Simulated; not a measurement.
# B2Si+ (quartet): one geometry, many settings

What do other methods and options give for B2Si+ (quartet) at this geometry, and how long do they take?

Computed with an electronic-structure code, Gaussian basis. Level: the settings change from run to run.

23 further runs of the same task are left out: 12 that didn't finish, 11 set aside as unsound or not needed. Runs told in other sessions of the task aren't counted.

**1. What is computed**

The geometry is a PBE0/def2-TZVP stationary point (not a proven minimum) of the parent state, kept for this charge and spin.

3 atoms, charge 1, spin multiplicity 4.

Atoms are counted from 1 here; the program's logs count them from 0.

Bond lengths: B1–B2 1.543 Å, B2–Si3 1.871 Å. Angles: B1–B2–Si3 180.0°.

**2. HF (UHF)/STO-3G**

Contents of in.yaml:

```yaml
crystal:
  periodic: [false, false, false]
  atoms:
    - {symbol: B, position_ang: [0.000000, 0.000000, -1.652467]}
    - {symbol: B, position_ang: [0.000000, 0.000000, -0.109467]}
    - {symbol: Si, position_ang: [0.000000, 0.000000, 1.761933]}
basis:
  gaussian: {orbitals: STO-3G}
total_charge: 1
magnetization: {spin_polarized: true, initial_magnetization: 3}
hamiltonian: {xc: hf}
scf: {lower_state_search: off}
output: {orbitals: {seedname: orbitals}}
```

Started as:

```sh
$ dft run in.yaml --threads 1 --pin off --events-out ev --progress --plain --max-ram 2393MiB
```

The log of the run:

```text
Functional definition: HF
  name "HF"
  cite "Fock, Z. Phys. 61, 126 (1930) doi:10.1007/BF01340294"
  parent pbe
  exchange = exact_x
  correlation = 0
these checks for a lower state are left out or cut short: stability, starts, cluster_reference, orbital_swaps, neighbouring_geometries, increment
221 factors; integrals over basis functions are off by at most 2.1e-4 eV
mean field evaluation 1: about -9083.8949 eV, gradient 1.0e1 eV
mean field evaluation 2: about -9083.9107 eV, gradient 1.0e1 eV
mean field evaluation 4: about -9086.2588 eV, gradient 3.3e0 eV
mean field evaluation 8: about -9086.6641 eV, gradient 9.8e-2 eV
mean field -9086.66269391 eV, -333.9286948402 hartree, gradient 9.5e-6 eV, S^2 3.762740; 0 other end points of the search recorded, 0 dependent functions left out
reference -9086.66269391 eV, -333.9286948402 hartree; 13, 10 occupied and 6, 9 virtual orbitals, 221 factors
Total energy: -9086.66269391 eV, -333.9286948402 hartree
Checks for a lower state left out: stability, starts, cluster_reference, orbital_swaps, neighbouring_geometries, increment
```

Run time: 0.09 s. Hardware: 1 thread of Arm Neoverse V1, shared host.

From the report: ⟨S²⟩ of the determinant 3.763 (pure quartet: 3.75).

**3. BCCD(T) on ROHF/cc-pVDZ**

Contents of in.yaml:

```yaml
crystal:
  periodic: [false, false, false]
  atoms:
    - {symbol: B, position_ang: [0.000000, 0.000000, -1.652467]}
    - {symbol: B, position_ang: [0.000000, 0.000000, -0.109467]}
    - {symbol: Si, position_ang: [0.000000, 0.000000, 1.761933]}
basis:
  gaussian: {orbitals: cc-pVDZ}
total_charge: 1
magnetization: {spin_polarized: false, initial_magnetization: 3}
correlation: {method: bccd_t, electrons: outside_noble_gas}
scf: {lower_state_search: off}
output: {forces: true}
```

Same command.

The log of the run, shortened:

```text
Functional definition: HF
  name "HF"
  cite "Fock, Z. Phys. 61, 126 (1930) doi:10.1007/BF01340294"
  parent pbe
[...]
451 factors; integrals over basis functions are off by at most 1.3e-3 eV
[...]
mean field -9192.77741636 eV, -337.8283389629 hartree, gradient 1.8e-6 eV, S^2 3.750000; 0 other end points of the search recorded, 0 dependent functions left out
7 core orbitals not correlated: weight in the atoms' cores, before any rotation towards them, 1.000 or more for the frozen orbitals, at most 0.000 for the correlated occupied ones
reference -9192.77741636 eV, -337.8283389629 hartree; 6, 3 occupied and 33, 36 virtual orbitals, 451 factors
second order -3.90571588 eV of doubles, -0.04401179 eV of singles
cycle   1  -4.67318653 eV  change   -7.2e-1 eV  update   8.2e-2
[...]
cycle  15  -4.99774863 eV  change    4.8e-7 eV  update   4.5e-7
perturbative correction -0.22742230 eV, -0.0083576152 hartree
[...]
Total energy: -9198.00258729 eV, -338.0203604527 hartree
Atom 0 at     0.000000     0.000000    -1.652467 Å, force     0.000000    -0.000000    -2.204397 eV/Å
Atom 1 at     0.000000     0.000000    -0.109467 Å, force     0.000000     0.000000     0.013509 eV/Å
Atom 2 at     0.000000     0.000000     1.761933 Å, force    -0.000000    -0.000000     2.190888 eV/Å
Dipole moment:     0.000000     0.000000    -0.253087 e Å
Checks for a lower state left out: starts, cluster_reference, orbital_swaps, neighbouring_geometries, increment
```

It took 4 s on 1 thread of Arm Neoverse V1, shared host.

From the report: correlation -5.2252 eV; largest double amplitude 0.09.

**4. MP2 on UHF/cc-pVDZ**

Edit in.yaml of step 3 so:

```diff
@@ -9,5 +9,4 @@
 total_charge: 1
-magnetization: {spin_polarized: false, initial_magnetization: 3}
-correlation: {method: bccd_t, electrons: outside_noble_gas}
-scf: {lower_state_search: off}
+magnetization: {spin_polarized: true, initial_magnetization: 3}
+correlation: {method: mp2, electrons: valence}
 output: {forces: true}
```

Same command.

The log of the run, shortened:

```text
Functional definition: HF
  name "HF"
  cite "Fock, Z. Phys. 61, 126 (1930) doi:10.1007/BF01340294"
  parent pbe
[...]
451 factors; integrals over basis functions are off by at most 1.3e-3 eV
[...]
mean field -9192.86051268 eV, -337.8313926963 hartree, gradient 2.9e-6 eV, S^2 3.791142; 11 other end points of the search recorded, 0 dependent functions left out
7 core orbitals not correlated: weight in the atoms' cores, before any rotation towards them, 1.000 or more for the frozen orbitals, at most 0.000 for the correlated occupied ones
reference -9192.86051268 eV, -337.8313926963 hartree; 6, 3 occupied and 33, 36 virtual orbitals, 451 factors
second order -3.82492288 eV of doubles, -0.00000000 eV of singles
[...]
WARN: the results are in doubt because the forces break the atoms' symmetry
Total energy: -9196.68543556 eV, -337.9719560194 hartree
Atom 0 at     0.000000     0.000000    -1.652467 Å, force     0.080492    -0.000000    -2.315392 eV/Å
Atom 1 at     0.000000     0.000000    -0.109467 Å, force    -0.146859     0.000000     0.038197 eV/Å
Atom 2 at     0.000000     0.000000     1.761933 Å, force     0.066367     0.000000     2.277195 eV/Å
Dipole moment:     0.013656    -0.000000    -0.545778 e Å
In doubt: the forces break the atoms' symmetry
```

Wall time 2 s (1 thread of Arm Neoverse V1, shared host).

From the report: ⟨S²⟩ of the determinant 3.791 (pure quartet: 3.75). Mind the lines of doubt at the end of the log.

**5. MP2 on ROHF/cc-pVDZ**

Edit in.yaml of step 4 so:

```diff
@@ -9,4 +9,5 @@
 total_charge: 1
-magnetization: {spin_polarized: true, initial_magnetization: 3}
-correlation: {method: mp2, electrons: valence}
+magnetization: {spin_polarized: false, initial_magnetization: 3}
+correlation: {method: mp2, electrons: outside_noble_gas}
+scf: {lower_state_search: full}
 output: {forces: true}
```

Same command.

The log of the run, shortened:

```text
Functional definition: HF
  name "HF"
  cite "Fock, Z. Phys. 61, 126 (1930) doi:10.1007/BF01340294"
  parent pbe
[...]
451 factors; integrals over basis functions are off by at most 1.3e-3 eV
[...]
mean field -9192.77741636 eV, -337.8283389629 hartree, gradient 1.8e-6 eV, S^2 3.750000; 14 other end points of the search recorded, 0 dependent functions left out
[...]
7 core orbitals not correlated: weight in the atoms' cores, before any rotation towards them, 1.000 or more for the frozen orbitals, at most 0.000 for the correlated occupied ones
reference -9192.77741636 eV, -337.8283389629 hartree; 6, 3 occupied and 33, 36 virtual orbitals, 451 factors
second order -3.90571588 eV of doubles, -0.04401179 eV of singles
[...]
Total energy: -9196.72714402 eV, -337.9734887774 hartree
Atom 0 at     0.000000     0.000000    -1.652467 Å, force     0.000000    -0.000000    -1.839295 eV/Å
Atom 1 at     0.000000     0.000000    -0.109467 Å, force    -0.000000     0.000000    -0.223854 eV/Å
Atom 2 at     0.000000     0.000000     1.761933 Å, force     0.000000     0.000000     2.063149 eV/Å
Dipole moment:     0.000000     0.000000    -0.296150 e Å
```

It took 3 s on 1 thread of Arm Neoverse V1, shared host.

**6. BCCD on ROHF/cc-pVDZ**

Edit in.yaml of step 5 so:

```diff
@@ -10,4 +10,4 @@
 magnetization: {spin_polarized: false, initial_magnetization: 3}
-correlation: {method: mp2, electrons: outside_noble_gas}
-scf: {lower_state_search: full}
+correlation: {method: bccd, electrons: valence, diis_vectors: 2}
+scf: {omitted_lower_state_checks: [cluster_reference]}
 output: {forces: true}
```

Launched as before.

The log of the run, shortened:

```text
Functional definition: HF
  name "HF"
  cite "Fock, Z. Phys. 61, 126 (1930) doi:10.1007/BF01340294"
  parent pbe
[...]
451 factors; integrals over basis functions are off by at most 1.3e-3 eV
[...]
mean field -9192.77741636 eV, -337.8283389629 hartree, gradient 1.8e-6 eV, S^2 3.750000; 9 other end points of the search recorded, 0 dependent functions left out
7 core orbitals not correlated: weight in the atoms' cores, before any rotation towards them, 1.000 or more for the frozen orbitals, at most 0.000 for the correlated occupied ones
reference -9192.77741636 eV, -337.8283389629 hartree; 6, 3 occupied and 33, 36 virtual orbitals, 451 factors
second order -3.90571588 eV of doubles, -0.04401179 eV of singles
cycle   1  -4.67318653 eV  change   -7.2e-1 eV  update   8.2e-2
[...]
cycle  20  -4.99774933 eV  change   -1.9e-7 eV  update   2.7e-7
[...]
Total energy: -9197.77516569 eV, -338.0120028632 hartree
Atom 0 at     0.000000     0.000000    -1.652467 Å, force     0.000000     0.000000    -1.966776 eV/Å
Atom 1 at     0.000000     0.000000    -0.109467 Å, force     0.000000     0.000000    -0.122607 eV/Å
Atom 2 at     0.000000     0.000000     1.761933 Å, force    -0.000000     0.000000     2.089383 eV/Å
Dipole moment:     0.000000    -0.000000    -0.250412 e Å
Checks for a lower state left out: cluster_reference
```

Wall time 4.4 s (1 thread of Arm Neoverse V1, shared host).

From the report: correlation -4.9977 eV; largest double amplitude 0.09.

**7. BCCD(T)/STO-3G**

Contents of in.yaml:

```yaml
crystal:
  periodic: [false, false, false]
  atoms:
    - {symbol: B, position_ang: [0.000000, 0.000000, -1.652467]}
    - {symbol: B, position_ang: [0.000000, 0.000000, -0.109467]}
    - {symbol: Si, position_ang: [0.000000, 0.000000, 1.761933]}
basis:
  gaussian: {orbitals: STO-3G}
total_charge: 1
magnetization: {spin_polarized: false, initial_magnetization: 3}
hamiltonian: {xc: {name: r2SCAN}}
correlation: {method: bccd_t, electrons: outside_noble_gas}
```

The command is unchanged.

The log of the run, shortened:

```text
Functional definition: r2SCAN
  name "r2SCAN"
  cite "Furness, Kaplan, Ning, Perdew & Sun, J. Phys. Chem. Lett. 11, 8208 (2020) doi:10.1021/acs.jpclett.0c02405"
  cite "Furness, Kaplan, Ning, Perdew & Sun, J. Phys. Chem. Lett. 11, 9248 (2020) doi:10.1021/acs.jpclett.0c03077"
  parent r2scan
[...]
221 factors; integrals over basis functions are off by at most 2.1e-4 eV
[...]
mean field -9106.34336793 eV, -334.6519462704 hartree, gradient 4.0e-6 eV, S^2 3.750000; 3 other end points of the search recorded, 0 dependent functions left out
[...]
7 core orbitals not correlated: weight in the atoms' cores, before any rotation towards them, 0.999 or more for the frozen orbitals, at most 0.000 for the correlated occupied ones
reference -9086.27035732 eV, -333.9142767362 hartree; 6, 3 occupied and 6, 9 virtual orbitals, 221 factors
second order -2.29702048 eV of doubles, -0.17003165 eV of singles
cycle   1  -2.91208999 eV  change   -4.5e-1 eV  update   7.3e-2
[...]
cycle  12  -3.19857775 eV  change   -8.8e-7 eV  update   6.1e-6
perturbative correction -0.09505019 eV, -0.0034930299 hartree
Total energy: -9089.56398526 eV, -334.0353153305 hartree
```

It took 4.5 s on 1 thread of Arm Neoverse V1, shared host.

From the report: correlation -3.2936 eV; largest double amplitude 0.09.

**8. CASSCF(3,9)/6-31G**

Edit in.yaml of step 7 so:

```diff
@@ -7,6 +7,5 @@
 basis:
-  gaussian: {orbitals: STO-3G}
+  gaussian: {orbitals: 6-31G}
 total_charge: 1
 magnetization: {spin_polarized: false, initial_magnetization: 3}
-hamiltonian: {xc: {name: r2SCAN}}
-correlation: {method: bccd_t, electrons: outside_noble_gas}
+correlation: {active_space: {window: {electrons: 3, orbitals: 9}}}
```

The command is unchanged.

The log of the run, shortened:

```text
Functional definition: HF
  name "HF"
  cite "Fock, Z. Phys. 61, 126 (1930) doi:10.1007/BF01340294"
  parent pbe
[...]
392 factors; integrals over basis functions are off by at most 1.4e-4 eV
[...]
mean field -9191.54898274 eV, -337.7831948599 hartree, gradient 9.7e-6 eV, S^2 3.750000; 13 other end points of the search recorded, 0 dependent functions left out
reference -9191.54898274 eV, -337.7831948599 hartree; 13, 10 occupied and 18, 21 virtual orbitals, 392 factors
state -9191.95300251 eV, -337.7980423128 hartree
Total energy: -9191.95300251 eV, -337.7980423128 hartree
```

It took 2.8 s on 1 thread of Arm Neoverse V1, shared host.

From the report: 84 determinants; active occupations 1.00, 0.98, 0.98, 0.02, 0.02, 0.00, 0.00, 0.00, 0.00.

**9. NEVPT2(5,7)/cc-pVDZ**

Edit in.yaml of step 8 so:

```diff
@@ -7,5 +7,6 @@
 basis:
-  gaussian: {orbitals: 6-31G}
+  gaussian: {orbitals: cc-pVDZ}
 total_charge: 1
 magnetization: {spin_polarized: false, initial_magnetization: 3}
-correlation: {active_space: {window: {electrons: 3, orbitals: 9}}}
+correlation: {method: sc_nevpt2, electrons: outside_noble_gas, active_space: {window: {electrons: 5, orbitals: 7}}}
+output: {forces: true}
```

Launched as before.

The log of the run, shortened:

```text
Functional definition: HF
  name "HF"
  cite "Fock, Z. Phys. 61, 126 (1930) doi:10.1007/BF01340294"
  parent pbe
[...]
451 factors; integrals over basis functions are off by at most 1.3e-3 eV
[...]
mean field -9192.77741636 eV, -337.8283389629 hartree, gradient 1.8e-6 eV, S^2 3.750000; 9 other end points of the search recorded, 0 dependent functions left out
reference -9192.77741636 eV, -337.8283389629 hartree; 13, 10 occupied and 33, 36 virtual orbitals, 451 factors
state -9193.86099393 eV, -337.8681597042 hartree
state -9193.86099393 eV, -337.8681597042 hartree; corrected -9196.92809118 eV, -337.9808734491 hartree
[...]
Total energy: -9196.92809118 eV, -337.9808734491 hartree
Atom 0 at     0.000000     0.000000    -1.652467 Å, force    -0.000000    -0.000000    -1.785933 eV/Å
Atom 1 at     0.000000     0.000000    -0.109467 Å, force     0.000000    -0.000000    -0.126883 eV/Å
Atom 2 at     0.000000     0.000000     1.761933 Å, force    -0.000000    -0.000000     1.912816 eV/Å
Dipole moment:     0.000000     0.000000    -0.292567 e Å
```

Wall time 4.5 s (1 thread of Arm Neoverse V1, shared host).

From the report: 68 determinants; active occupations 1.89, 1.00, 1.00, 1.00, 0.05, 0.05, 0.01.

**10. The runs in one table**

 † marks a result that the program doubts.

```tsv
level	correlated	functions	energy (eV)	time
HF (UHF)/STO-3G		19	-9086.6627	0.09 s
BCCD(T) on ROHF/cc-pVDZ	outside noble gas	46	-9198.0026	4 s
MP2 on UHF/cc-pVDZ †	valence	46	-9196.6854	2 s
MP2 on ROHF/cc-pVDZ	outside noble gas	46	-9196.7271	3 s
BCCD on ROHF/cc-pVDZ	valence	46	-9197.7752	4.4 s
BCCD(T)/STO-3G (on r2SCAN orbitals)	outside noble gas	19	-9089.5640	4.5 s
CASSCF(3,9)/6-31G		31	-9191.9530	2.8 s
NEVPT2(5,7)/cc-pVDZ	outside noble gas	46	-9196.9281	4.5 s
```

**11. Summary of results**

| quantity | value |
| --- | --- |
| runs | 8 |
| quickest | HF (UHF)/STO-3G, 0.09 s |
| slowest | NEVPT2(5,7)/cc-pVDZ, 4.5 s |

In words: Total energies in different bases, with other cores or another treatment of relativity can't be set against each other. NEVPT2(5,7)/cc-pVDZ took 51 times as long as HF (UHF)/STO-3G; the jobs differ in more than the method.
